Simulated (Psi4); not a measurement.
# H2CO (SMILES C=O) at wB97X/def2-TZVPP

Aim: the energy change on altering one bond length of H2CO at wB97X/def2-TZVPP, from 2 runs. 

The results are computed with Psi4 1.11.

2 further runs of the same task are left out: 2 set aside as unsound or not needed.

**What was measured.**

From NIST CCCBDB, for the gas: dipole moment 2.33 D.

The results are compared with them further down.

## 1. The molecule

H2CO: 4 atoms, total charge 0, spin state singlet. As SMILES, `C=O`. Geometry: relaxed at PBE0-D4/def2-TZVP.

Bond lengths: C1–O2 1.195 Å, C1–H3 1.109 Å, C1–H4 1.109 Å. Angles: O2–C1–H3 122.0°, O2–C1–H4 122.0°, H3–C1–H4 116.0°.

## 2. Energy and forces at wB97X/def2-TZVPP

job.inp reads:

```
memory 1.6 GB

molecule {
  0 1
  C
  O 1 1.195366
  H 1 1.108684 2 122.0273
  H 1 1.108774 3 115.9503 2 179.9965
  symmetry c1
}

set {
  reference            rks
  puream               true
  e_convergence        1e-09
  d_convergence        1e-08
  scf_type             pk
  dft_radial_points    99
  dft_spherical_points 590
}

e, wfn = gradient("wb97x/def2-TZVPP", return_wfn=True)
oeprop(wfn, "WIBERG_LOWDIN_INDICES", "MULLIKEN_CHARGES", "LOWDIN_CHARGES")
```

Run with:

```
$ psi4 -n 1 job.inp job.out
```

job.out:

```text
[...]
  Running in c1 symmetry.
[...]
  Nuclear repulsion =   31.458071317381854
[...]
  Multiplicity = 1
[...]
  Nalpha       = 8
  Nbeta        = 8
[...]
    Number of basis functions: 90
[...]
   @RKS iter   1:  -114.43234341511608   -5.53194e-01   5.37650e-03 ADIIS/DIIS
[...]
   @RKS iter  10:  -114.51871742312204   -3.78009e-12   5.16101e-09 DIIS
[...]
    Orbital Energies [Eh]
    ---------------------
    Doubly Occupied:
       1A    -19.212851     2A    -10.357367     3A     -1.195669
       4A     -0.759147     5A     -0.616200     6A     -0.568573
       7A     -0.517306     8A     -0.377870
[...]
  @RKS Final Energy:  -114.51871742312204
   => Energetics <=
    Nuclear Repulsion Energy =             31.4580713173818545
    One-Electron Energy =                -217.8519026807377941
    Two-Electron Energy =                  82.2176334795965289
    DFT Exchange-Correlation Energy =     -10.3425195393626339
    Empirical Dispersion Energy =           0.0000000000000000
    VV10 Nonlocal Energy =                  0.0000000000000000
    Total Energy =                       -114.5187174231220411
[...]
 Multipole Moments:
 ------------------------------------------------------------------------------------
     Multipole            Electronic (a.u.)      Nuclear  (a.u.)        Total (a.u.)
 ------------------------------------------------------------------------------------
 L = 1.  Multiply by 2.5417464519 to convert [e a0] to [Debye]
 Dipole X            :          0.0000435           -0.0000532           -0.0000097
 Dipole Y            :          0.0001486           -0.0001107            0.0000379
 Dipole Z            :          1.2757888           -2.2199749           -0.9441861
 Magnitude           :                                                    0.9441861
[...]
  -Total Gradient:
     Atom            X                  Y                   Z
    ------   -----------------  -----------------  -----------------
       1        0.000006979811     0.000052199179     0.003994082883
       2       -0.000002253666    -0.000006127134    -0.001326841976
       3       -0.000002306426     0.001381460101    -0.001300625600
       4       -0.000002398590    -0.001427526013    -0.001321430408
[...]
  Mulliken Charges: (a.u.)
   Center  Symbol    Alpha    Beta     Spin     Total
       1     C     2.94060  2.94060  0.00000  0.11880
       2     O     4.14008  4.14008  0.00000 -0.28016
       3     H     0.45965  0.45965  0.00000  0.08070
       4     H     0.45967  0.45967  0.00000  0.08067
   Total alpha =  8.00000, Total beta =  8.00000, Total charge =  0.00000
  Lowdin Charges: (a.u.)
   Center  Symbol    Alpha    Beta     Spin     Total
       1     C     3.05521  3.05521  0.00000 -0.11042
       2     O     3.92777  3.92777  0.00000  0.14446
[...]
```

Wall time 24 s (1 thread of Intel Xeon Platinum 8375C at 2.90GHz (Ice Lake), shared host); peak memory 0.94 GiB.

## 3. The distorted shape

ch2o.xyz reads:

```xyz
4
CH2O
C      0.159805    -0.170776     0.232868
O      0.854605     0.375824     1.037468
H     -0.544800     0.559700    -0.790500
H      0.018305    -1.270476     0.228668
```

calc.py reads:

```python
import psi4

psi4.set_memory(1600000000)
psi4.set_num_threads(1)
psi4.set_output_file('ch2o.out', False)

with open('ch2o.xyz') as f:
    atoms = ''.join(f.readlines()[2:])
mol = psi4.geometry('0 1\n' + atoms + 'symmetry c1\nno_reorient\nno_com')

psi4.set_options({
    'puream': True,
    'e_convergence': 1e-09,
    'd_convergence': 1e-08,
    'scf_type': 'pk',
    'dft_radial_points': 99,
    'dft_spherical_points': 590,
})

e_tot = psi4.gradient("wb97x/def2-TZVPP")
print('gradient / Eh bohr^-1')
print(e_tot.np.round(6))
```

Run with:

```
$ python calc.py
```

ch2o.out:

```text
[...]
  Running in c1 symmetry.
[...]
  Nuclear repulsion =   30.492683577380063
[...]
  Multiplicity = 1
[...]
  Nalpha       = 8
  Nbeta        = 8
[...]
    Number of basis functions: 90
[...]
   @RKS iter   1:  -114.38663147318600   -6.21469e-01   5.62196e-03 DIIS/ADIIS
[...]
   @RKS iter  10:  -114.48362284259005   -1.43245e-11   7.05646e-09 DIIS
[...]
    Orbital Energies [Eh]
    ---------------------
    Doubly Occupied:
       1A    -19.228215     2A    -10.387941     3A     -1.206621
       4A     -0.739835     5A     -0.597253     6A     -0.564311
       7A     -0.526679     8A     -0.375260
[...]
  @RKS Final Energy:  -114.48362284259005
   => Energetics <=
    Nuclear Repulsion Energy =             30.4926835773800633
    One-Electron Energy =                -215.8576861529999746
    Two-Electron Energy =                  81.1471413130003185
    DFT Exchange-Correlation Energy =     -10.2657615799704622
    Empirical Dispersion Energy =           0.0000000000000000
    VV10 Nonlocal Energy =                  0.0000000000000000
    Total Energy =                       -114.4836228425900515
[...]
 Multipole Moments:
 ------------------------------------------------------------------------------------
     Multipole            Electronic (a.u.)      Nuclear  (a.u.)        Total (a.u.)
 ------------------------------------------------------------------------------------
 L = 1.  Multiply by 2.5417464519 to convert [e a0] to [Debye]
 Dipole X            :        -14.1687331           13.7367499           -0.4319832
 Dipole Y            :         -2.9340077            2.4021443           -0.5318634
 Dipole Z            :        -17.7321020           17.2628749           -0.4692271
 Magnitude           :                                                    0.8304590
[...]
  -Total Gradient:
     Atom            X                  Y                   Z
    ------   -----------------  -----------------  -----------------
       1        0.021433742784    -0.044418117498     0.034703984800
       2        0.015171519535     0.007555113236     0.018279865746
       3       -0.039503868927     0.042276204843    -0.057586399057
       4        0.002913119962    -0.005391953544     0.004617790221
[...]
```

Standard output:

```text
gradient / Eh bohr^-1
[[ 0.021434 -0.044418  0.034704]
 [ 0.015172  0.007555  0.01828 ]
 [-0.039504  0.042276 -0.057586]
 [ 0.002913 -0.005392  0.004618]]
```

Wall time 23 s (1 thread of Intel Xeon Platinum 8375C at 2.90GHz (Ice Lake), shared host); peak memory 0.94 GiB.

## 4. Outcome

Level: wB97X/def2-TZVPP.

| quantity | value |
| --- | --- |
| first shape: total energy | -114.51872 Eh |
| first shape: dipole moment | 2.40 D |
| first shape: HOMO energy | -10.28 eV |
| first shape: LUMO energy | 1.19 eV |
| first shape: HOMO–LUMO gap | 11.48 eV |
| first shape: largest force on an atom | 0.205 eV/Å |
| distorted shape: total energy | -114.48362 Eh |
| distorted shape: dipole moment | 2.11 D |
| distorted shape: HOMO energy | -10.21 eV |
| distorted shape: LUMO energy | 1.09 eV |
| distorted shape: HOMO–LUMO gap | 11.30 eV |
| distorted shape: largest force on an atom | 4.198 eV/Å |
| energy change with the C1–H3 bond stretched from 1.109 to 1.441 Å | 0.955 eV |

In words: With the C1–H3 bond stretched from 1.109 to 1.441 Å the energy rises by 0.95 eV (92.1 kJ/mol). The first shape isn't relaxed at this level, so the change isn't measured from a minimum. The measured dipole moment is 2.33 D (NIST CCCBDB); the computed value is 0.07 D (3.0 %) too high.
